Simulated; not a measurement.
Antiferromagnetic bcc Cr was calculated with LC-ωPBE (PAW).

Settings: plane-wave cutoff 460 eV, 10×10×10 k mesh, Fermi–Dirac smearing 0.05 eV, spin-polarised with opposed moments, scalar-relativistic PAW data made under PBE.

Energies at three volumes about the minimum:

```tsv
V (Å³/atom)	E − E_lowest (meV/atom)
13.231	3.57
13.583	0.00
13.910	3.25
```

Task: Fit a parabola by hand: where is the minimum, and what is the bulk modulus?

Result: Slopes: (0.00 − 3.57)/(13.583 − 13.231) = -10.142 and (3.25 − 0.00)/(13.910 − 13.583) = 9.939 meV/Å³. Curvature E″ = 2 × (9.939 − (-10.142))/(13.910 − 13.231) = 59.149 meV/Å⁶. From the middle of the first interval, the slope vanishes at V0 = 13.4070 − (-10.142)/59.149 = 13.578 Å³/atom. B = V0 E″ = 13.578 × 59.149 meV/Å³ × 0.1602 GPa per meV/Å³ = 129 GPa. The full Birch–Murnaghan fit to all volumes gives V0 = 13.570 Å³/atom and B0 = 129 GPa.

Measured, for comparison: bulk modulus 194 GPa (corrected for temperature and zero-point phonon effects, our sources range from 174 to 205; as tabulated in Levämäki et al. (2014), arXiv:1402.3671); equilibrium volume per atom 11.91 Å³/atom (corrected for temperature and zero-point phonon effects; as tabulated in Levämäki et al. (2014), arXiv:1402.3671). Computed (rounded) less measured: bulk modulus not scored (sources differ), equilibrium volume per atom +13.9 %.

Note: the cell is over a tenth larger than the published one: the state found here is an insulator with a gap of about 3.8 eV (on the SCF mesh) and moments of about 3.1 μB per atom, whereas real chromium is a metal with much smaller moments; the commensurate order stands in for chromium's spin-density wave, and the size of the moments varies much between levels; the collinear magnetic order is the start's and need not be the measured one.
